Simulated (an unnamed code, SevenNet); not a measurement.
# Ladder of methods for the equilibrium lattice constant a of rock-salt SrS

Reference value: 6.024 Å (measured, temperature not stated, no zero-point or thermal correction; as tabulated in Roshan et al. (2021), arXiv:2110.13857).

```tsv
level (code)	value (Å)
SevenNet-0	6.065
LDA (unnamed code)	5.904
PBE (unnamed code)	6.057
PBEsol (unnamed code)	(withheld)
r²SCAN (unnamed code)	6.043
B3LYP (VWN-RPA form) (unnamed code)	(withheld)
HSE06 (unnamed code)	6.035
PBE0 (unnamed code)	6.033
Hartree–Fock (unnamed code)	(withheld)
```

### Question
What belongs in the gaps?

### Answer

- PBEsol (unnamed code), value (Å): 5.970
- B3LYP (VWN-RPA form) (unnamed code), value (Å): 6.105
- Hartree–Fock (unnamed code), value (Å): 6.213

Differences against the reference: SevenNet-0 +0.68 %, LDA -1.99 %, PBE +0.55 %, PBEsol -0.90 %, r²SCAN +0.32 %, B3LYP (VWN-RPA form) +1.34 %, HSE06 +0.18 %, PBE0 +0.15 %, Hartree–Fock +3.14 %.

The reference's temperature isn't stated, so close values are not ranked against it. Off by more than 1.25 %, or 1.75 % on the side where a correction would as a rule narrow the miss (bounds picked here): Hartree–Fock (+3.14 %), LDA (-1.99 %), B3LYP (VWN-RPA form) (+1.34 %).

The reference isn't brought to a static lattice, while the calculations are for one, so the differences are not the levels' errors alone. A static lattice is as a rule a little smaller than the measured one.  Cutoffs and k meshes differ between the levels. The unnamed code's density-functional and Hartree–Fock values are scalar-relativistic unless marked +SOC, with PAW data made under PBE.

Machine-learned potentials (SevenNet-0) are trained on DFT data: a solid inside that data is no test of them.

Differences are worked out from the printed values.
